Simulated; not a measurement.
1T (CdI2-type) ZrS₂

All values below come from r²SCAN+rVV10 (PAW).

Run with plane-wave cutoff 500 eV, 12×12×6 k mesh (along the axes of the cell as run), gaussian smearing 0.02 eV, scalar-relativistic PAW data made under PBE.

Cell (relaxed at this level):

ZrS₂ has the trigonal space group P-3m1 (No. 164), the CdI2 type structure, Pearson symbol hP3. Lattice parameters: a = 3.674 Å, b = 3.674 Å, c = 5.860 Å, α = 90.00°, β = 90.00°, γ = 120.00°. Zr on 1a has 6 S at 2.565 Å (octahedral). S on 2d is surrounded by 3 Zr at 2.565 Å (trigonal pyramidal). (Neighbours: up to the widest gap in distance over summed covalent radii, below 1.35, at either atom; cation-cation and far metal-metal contacts left out.)

| Item | Value |
|---|---|
| equilibrium volume per atom | 22.84 Å³/atom |
| lattice constant a | 3.674 Å |
| c axis length | 5.860 Å |

Measured, for comparison: lattice constant a 3.662 Å (temperature not stated, not corrected to a static lattice; as tabulated in Björkman (2014), arXiv:1406.2436); lattice parameter c 5.805 Å (temperature not stated, zero-point anharmonic expansion removed (computed with revB86b-DF2); no thermal correction; as tabulated in Björkman (2014), arXiv:1406.2436). Computed (rounded) less measured: lattice constant a +0.3 %, lattice parameter c +0.9 %.

Static lattice: no zero-point or thermal effects.
